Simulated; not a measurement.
For rock-salt SrTe, PBEsol (plane waves, PAW) gives:

| Item | Value |
|---|---|
| equilibrium lattice constant a | 6.607 Å |
| bulk modulus B0 | 35.7 GPa |
| cohesive energy | 4.06 eV/atom |
| band gap at the measured cell | 1.61 eV |

**Question.** What does Hartree–Fock (plane waves, PAW) give for the same quantities?

**Answer.** 
- lattice constant a: 6.943 Å (rises by 5.1 %)
- bulk modulus: 30.1 GPa (shrinks by 16 %)
- cohesive energy: 3.00 eV/atom (drops by 1.06 eV/atom)
- band gap at the measured cell: 7.69 eV (increases by 6.08 eV)

For comparison: lattice constant a 6.659 Å (measured, temperature not stated, not corrected to a static lattice, our sources range from 6.640 to 6.659; as tabulated in Roshan et al. (2021), arXiv:2110.13857); bulk modulus 39.5 GPa (measured, temperature not stated, no zero-point or thermal correction; as tabulated in Roshan et al. (2021), arXiv:2110.13857).

Changes are worked out from the printed values.

Unless a cell is named, each level is at its own relaxed cell (PBEsol 36.05, Hartree–Fock 41.84 Å³/atom).

Levels without +SOC leave out spin–orbit coupling, which shifts energies and cells of such heavy elements.

Levels without +SOC have no spin–orbit coupling; where heavier elements are present it shifts gaps, mostly down, and can invert bands. Density-functional gaps are differences of (generalised) Kohn–Sham levels.

Caveats: Hartree–Fock's cell is over a tenth larger in volume than the measured one, in the same rock-salt phase, since Hartree–Fock leaves out electron correlation. The program's density-functional and Hartree–Fock values are scalar-relativistic unless marked +SOC, with PAW data made under PBE.
